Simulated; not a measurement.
**NH (triplet): one geometry, many settings at distance N1–H2 = 3.523 Å**

What do other methods and options give for NH (triplet) at this geometry, and how long do they take?

Computed with an electronic-structure code, Gaussian basis. Level: the settings change from run to run.

16 further runs of the same task are left out: 1 for a known fault of the program, 12 that didn't finish, 3 set aside as unsound or not needed.

## 1. The geometry

The geometry derives from a PBE0/def2-TZVP stationary point (not a proven minimum). One bond is set to the value named and the two fragments are kept rigid.

2 atoms, charge 0, spin multiplicity 3.

Atoms are counted from 1 here; the program's logs count them from 0.

No contacts short enough for the rule that draws bonds.

## 2. HF/x2c-TZVPPall

in.yaml

```yaml
crystal:
  periodic: [false, false, false]
  atoms:
    - {symbol: N, position_ang: [0.000000, 0.000000, 0.000000]}
    - {symbol: H, position_ang: [0.000000, 0.000000, 3.523000]}
basis:
  gaussian: {orbitals: x2c-TZVPPall}
magnetization: {spin_polarized: false, initial_magnetization: 2}
hamiltonian: {xc: hf}
accuracy: high
output: {forces: true, orbitals: {seedname: orbitals}}
```

Started as:

```sh
$ dft run in.yaml --threads 1 --pin off --events-out ev --progress --plain --max-ram 2393MiB
```

What it wrote:

```text
Functional definition: HF
  name "HF"
  cite "Fock, Z. Phys. 61, 126 (1930) doi:10.1007/BF01340294"
  parent pbe
  exchange = exact_x
  correlation = 0
463 factors; integrals over basis functions are off by at most 1.4e-8 eV
mean field evaluation 1: about -1484.7332 eV, gradient 1.7e1 eV
mean field evaluation 2: about -1484.7323 eV, gradient 1.7e1 eV
mean field evaluation 4: about -1487.9675 eV, gradient 1.4e1 eV
mean field evaluation 8: about -1490.8708 eV, gradient 2.5e0 eV
mean field evaluation 16: about -1490.9327 eV, gradient 2.1e-3 eV
mean field evaluation 32: about -1490.9328 eV, gradient 4.9e-3 eV
mean field evaluation 64: about -1490.9327 eV, gradient 1.1e-8 eV
mean field evaluation 96: about -1490.9327 eV, gradient 7.8e-3 eV
mean field evaluation 128: about -1490.9319 eV, gradient 3.8e-1 eV
mean field evaluation 160: about -1490.9273 eV, gradient 7.8e-1 eV
mean field evaluation 192: about -1490.9247 eV, gradient 3.2e0 eV
mean field -1490.93647422 eV, -54.7909048347 hartree, gradient 6.0e-9 eV, S^2 2.000000; 7 other end points of the search recorded, 0 dependent functions left out
the calculation of the forces begins
reference -1490.93647422 eV, -54.7909048347 hartree; 5, 3 occupied and 40, 42 virtual orbitals, 463 factors
Total energy: -1490.93647422 eV, -54.7909048347 hartree
Relativity: scalar
Atom 0 at     0.000000     0.000000     0.000000 Å, force    -0.000000    -0.000000     0.001556 eV/Å
Atom 1 at     0.000000     0.000000     3.523000 Å, force     0.000000     0.000000    -0.001556 eV/Å
Dipole moment:    -0.000000    -0.000000     0.004380 e Å
```

Run time: 1.1 s. Hardware: 1 thread of Arm Neoverse N1, shared host.

## 3. MP2 on ROHF/aug-cc-pVDZ

in.yaml

```yaml
crystal:
  periodic: [false, false, false]
  atoms:
    - {symbol: N, position_ang: [0.000000, 0.000000, 0.000000]}
    - {symbol: H, position_ang: [0.000000, 0.000000, 3.523000]}
basis:
  gaussian: {orbitals: aug-cc-pVDZ}
magnetization: {spin_polarized: false, initial_magnetization: 2}
correlation: {method: mp2, electrons: outside_noble_gas}
scf: {lower_state_search: full}
```

Same command.

What it wrote:

```text
Functional definition: HF
  name "HF"
  cite "Fock, Z. Phys. 61, 126 (1930) doi:10.1007/BF01340294"
  parent pbe
  exchange = exact_x
  correlation = 0
313 factors; integrals over basis functions are off by at most 5.9e-4 eV
mean field evaluation 1: about -1483.9404 eV, gradient 1.6e1 eV
mean field evaluation 2: about -1483.9404 eV, gradient 1.6e1 eV
mean field evaluation 4: about -1488.6141 eV, gradient 8.2e0 eV
mean field evaluation 8: about -1489.8638 eV, gradient 4.6e-1 eV
mean field evaluation 16: about -1489.8661 eV, gradient 3.1e-1 eV
mean field evaluation 32: about -1489.8707 eV, gradient 2.6e-3 eV
mean field evaluation 64: about -1489.8660 eV, gradient 8.6e-7 eV
mean field evaluation 96: about -1489.8681 eV, gradient 1.5e-2 eV
mean field evaluation 128: about -1489.8707 eV, gradient 6.0e-2 eV
mean field evaluation 160: about -1489.8012 eV, gradient 4.0e0 eV
mean field evaluation 192: about -1474.8735 eV, gradient 2.8e1 eV
mean field evaluation 224: about -1489.8312 eV, gradient 2.8e0 eV
mean field evaluation 256: about -1489.8707 eV, gradient 2.2e-9 eV
mean field -1489.87072259 eV, -54.7517391847 hartree, gradient 2.2e-9 eV, S^2 2.000000; 20 other end points of the search recorded, 0 dependent functions left out
unrestricted determinant -1493.70166049 eV, -54.8925235556 hartree, S^2 3.0059
1 core orbitals not correlated: weight in the atoms' cores, before any rotation towards them, 1.000 or more for the frozen orbitals, at most 0.000 for the correlated occupied ones
reference -1489.87072259 eV, -54.7517391847 hartree; 4, 2 occupied and 27, 29 virtual orbitals, 313 factors
second order -2.39932965 eV of doubles, -0.07387558 eV of singles
WARN: the method's energy lies above the unrestricted determinant's, so it is not that of the lowest state
Total energy: -1492.34392783 eV, -54.8426278007 hartree
```

Run time: 0.78 s. Hardware: 1 thread of Arm Neoverse N1, shared host.

The report marks this result as in doubt.

## 4. MRCISD+Q(2,6)/def2-SVP

in.yaml

```yaml
crystal:
  periodic: [false, false, false]
  atoms:
    - {symbol: N, position_ang: [0.000000, 0.000000, 0.000000]}
    - {symbol: H, position_ang: [0.000000, 0.000000, 3.523000]}
basis:
  gaussian: {orbitals: def2-SVP}
magnetization: {spin_polarized: false, initial_magnetization: 2}
correlation: {method: fic_mrcisd_q, electrons: all, active_space: {window: {electrons: 2, orbitals: 6}, states: [{multiplicity: 3, weights: [0.5, 0.5, 1]}]}}
```

Launched as before.

What it wrote:

```text
Functional definition: HF
  name "HF"
  cite "Fock, Z. Phys. 61, 126 (1930) doi:10.1007/BF01340294"
  parent pbe
  exchange = exact_x
  correlation = 0
281 factors; integrals over basis functions are off by at most 2.2e-7 eV
mean field evaluation 1: about -1482.7137 eV, gradient 1.5e1 eV
mean field evaluation 2: about -1482.7134 eV, gradient 1.5e1 eV
mean field evaluation 4: about -1484.9162 eV, gradient 1.3e1 eV
mean field evaluation 8: about -1487.8540 eV, gradient 5.4e0 eV
mean field evaluation 16: about -1488.2320 eV, gradient 1.2e-6 eV
mean field evaluation 32: about -1488.2262 eV, gradient 3.7e-7 eV
mean field evaluation 64: about -1488.2317 eV, gradient 4.3e-2 eV
mean field evaluation 96: about -1488.2315 eV, gradient 8.3e-3 eV
mean field evaluation 128: about -1488.2320 eV, gradient 1.6e-2 eV
mean field evaluation 160: about -1488.2262 eV, gradient 8.4e-6 eV
mean field evaluation 192: about -1485.2670 eV, gradient 2.6e-2 eV
mean field -1488.23198801 eV, -54.6915167993 hartree, gradient 1.2e-6 eV, S^2 2.000000; 15 other end points of the search recorded, 0 dependent functions left out
reference -1488.23198801 eV, -54.6915167993 hartree; 5, 3 occupied and 14, 16 virtual orbitals, 281 factors
state -1485.16919514 eV, -54.5789612376 hartree
state -1485.16919514 eV, -54.5789612376 hartree
state -1484.54060809 eV, -54.5558610894 hartree
contracted CI cycle   1: correlation 0.00000000 eV, 0.0000000000 hartree, residual 1.71e1 eV
contracted CI cycle   2: correlation -4.71621132 eV, -0.1733175694 hartree, residual 5.64e0 eV
contracted CI cycle   3: correlation -5.31341904 eV, -0.1952645481 hartree, residual 2.37e0 eV
contracted CI cycle   4: correlation -5.41241153 eV, -0.1989024550 hartree, residual 1.07e0 eV
contracted CI cycle   5: correlation -5.44378216 eV, -0.2000553045 hartree, residual 9.48e-1 eV
contracted CI cycle   6: correlation -5.51431285 eV, -0.2026472596 hartree, residual 1.45e0 eV
contracted CI cycle   7: correlation -5.56474556 eV, -0.2045006276 hartree, residual 6.56e-1 eV
contracted CI cycle   8: correlation -5.57189521 eV, -0.2047633722 hartree, residual 2.13e-1 eV
contracted CI cycle   9: correlation -5.57260158 eV, -0.2047893308 hartree, residual 7.70e-2 eV
contracted CI cycle  10: correlation -5.57269391 eV, -0.2047927237 hartree, residual 3.18e-2 eV
contracted CI cycle  11: correlation -5.57270994 eV, -0.2047933128 hartree, residual 1.10e-2 eV
contracted CI cycle  12: correlation -5.57271152 eV, -0.2047933709 hartree, residual 3.74e-3 eV
contracted CI cycle  13: correlation -5.57271174 eV, -0.2047933790 hartree, residual 1.54e-3 eV
contracted CI cycle  14: correlation -5.57271180 eV, -0.2047933813 hartree, residual 1.30e-3 eV
contracted CI cycle  15: correlation -5.57271188 eV, -0.2047933842 hartree, residual 1.44e-3 eV
contracted CI cycle  16: correlation -5.57271192 eV, -0.2047933857 hartree, residual 6.76e-4 eV
contracted CI cycle  17: correlation -5.57271193 eV, -0.2047933860 hartree, residual 3.43e-4 eV
contracted CI cycle  18: correlation -5.57271193 eV, -0.2047933861 hartree, residual 1.48e-4 eV
contracted CI cycle  19: correlation -5.57271193 eV, -0.2047933861 hartree, residual 4.98e-5 eV
contracted CI cycle   1: correlation 0.00000000 eV, 0.0000000000 hartree, residual 1.71e1 eV
contracted CI cycle   2: correlation -4.71621132 eV, -0.1733175694 hartree, residual 5.64e0 eV
contracted CI cycle   3: correlation -5.31341904 eV, -0.1952645481 hartree, residual 2.37e0 eV
contracted CI cycle   4: correlation -5.41241153 eV, -0.1989024550 hartree, residual 1.07e0 eV
contracted CI cycle   5: correlation -5.44378216 eV, -0.2000553045 hartree, residual 9.48e-1 eV
contracted CI cycle   6: correlation -5.51431285 eV, -0.2026472596 hartree, residual 1.45e0 eV
contracted CI cycle   7: correlation -5.56474556 eV, -0.2045006276 hartree, residual 6.56e-1 eV
contracted CI cycle   8: correlation -5.57189521 eV, -0.2047633722 hartree, residual 2.13e-1 eV
contracted CI cycle   9: correlation -5.57260158 eV, -0.2047893308 hartree, residual 7.70e-2 eV
contracted CI cycle  10: correlation -5.57269391 eV, -0.2047927237 hartree, residual 3.18e-2 eV
contracted CI cycle  11: correlation -5.57270994 eV, -0.2047933128 hartree, residual 1.10e-2 eV
contracted CI cycle  12: correlation -5.57271152 eV, -0.2047933709 hartree, residual 3.74e-3 eV
contracted CI cycle  13: correlation -5.57271174 eV, -0.2047933790 hartree, residual 1.54e-3 eV
contracted CI cycle  14: correlation -5.57271180 eV, -0.2047933813 hartree, residual 1.30e-3 eV
contracted CI cycle  15: correlation -5.57271188 eV, -0.2047933842 hartree, residual 1.44e-3 eV
contracted CI cycle  16: correlation -5.57271192 eV, -0.2047933857 hartree, residual 6.76e-4 eV
contracted CI cycle  17: correlation -5.57271193 eV, -0.2047933860 hartree, residual 3.43e-4 eV
contracted CI cycle  18: correlation -5.57271193 eV, -0.2047933861 hartree, residual 1.48e-4 eV
contracted CI cycle  19: correlation -5.57271193 eV, -0.2047933861 hartree, residual 4.98e-5 eV
state -1485.16919514 eV, -54.5789612376 hartree; corrected -1493.75409215 eV, -54.8944503838 hartree
state -1485.16919514 eV, -54.5789612376 hartree; corrected -1493.75409215 eV, -54.8944503838 hartree
contracted CI cycle   1: correlation 0.00000000 eV, 0.0000000000 hartree, residual 1.85e1 eV
contracted CI cycle   2: correlation -5.59372785 eV, -0.2055657071 hartree, residual 7.05e0 eV
contracted CI cycle   3: correlation -7.63232414 eV, -0.2804827388 hartree, residual 4.99e0 eV
contracted CI cycle   4: correlation -8.33013083 eV, -0.3061266617 hartree, residual 2.22e0 eV
contracted CI cycle   5: correlation -8.41417407 eV, -0.3092151938 hartree, residual 6.50e-1 eV
contracted CI cycle   6: correlation -8.42458591 eV, -0.3095978216 hartree, residual 3.17e-1 eV
contracted CI cycle   7: correlation 8.64621792 eV, 0.3177426479 hartree, residual 2.12e1 eV
contracted CI cycle   8: correlation -8.42671368 eV, -0.3096760160 hartree, residual 2.52e-1 eV
contracted CI cycle   9: correlation -8.42776438 eV, -0.3097146285 hartree, residual 1.02e-1 eV
contracted CI cycle  10: correlation -8.42797038 eV, -0.3097221988 hartree, residual 4.52e-2 eV
contracted CI cycle  11: correlation -8.42800785 eV, -0.3097235756 hartree, residual 1.72e-2 eV
contracted CI cycle  12: correlation -8.42801585 eV, -0.3097238697 hartree, residual 8.31e-3 eV
contracted CI cycle  13: correlation -8.42801796 eV, -0.3097239475 hartree, residual 5.09e-3 eV
contracted CI cycle  14: correlation -8.42801839 eV, -0.3097239631 hartree, residual 1.87e-3 eV
contracted CI cycle  15: correlation -8.42801843 eV, -0.3097239647 hartree, residual 4.60e-4 eV
contracted CI cycle  16: correlation -8.42801844 eV, -0.3097239648 hartree, residual 1.98e-4 eV
contracted CI cycle  17: correlation 8.26081328 eV, 0.3035792885 hartree, residual 2.21e1 eV
contracted CI cycle  18: correlation -8.42801844 eV, -0.3097239649 hartree, residual 1.69e-4 eV
contracted CI cycle  19: correlation -8.42801844 eV, -0.3097239649 hartree, residual 6.45e-5 eV
contracted CI cycle  20: correlation -8.42801844 eV, -0.3097239649 hartree, residual 2.43e-5 eV
contracted CI cycle  21: correlation -8.42801844 eV, -0.3097239649 hartree, residual 1.10e-5 eV
contracted CI cycle  22: correlation -8.42801844 eV, -0.3097239649 hartree, residual 6.03e-6 eV
contracted CI cycle  23: correlation -8.42801844 eV, -0.3097239649 hartree, residual 2.58e-6 eV
state -1484.54060809 eV, -54.5558610894 hartree; corrected -1503.26674230 eV, -55.2440338286 hartree
WARN: the results are in doubt because the state at -1484.54060809 eV, -54.5558610894 hartree has the weight 0.45 in contracted CI; more orbitals belong in the active space
Total energy: -1498.51041723 eV, -55.0692421062 hartree
In doubt: the state at -1484.54060809 eV, -54.5558610894 hartree has the weight 0.45 in contracted CI; more orbitals belong in the active space
```

It took 3.1 s on 1 thread of Arm Neoverse N1, shared host.

From the report: 8 determinants; active occupations (of the averaged states) 0.75, 0.75, 0.50, 0.00, 0.00, 0.00. Mind the lines of doubt at the end of the log.

(Part 1 of 2 ends here.)
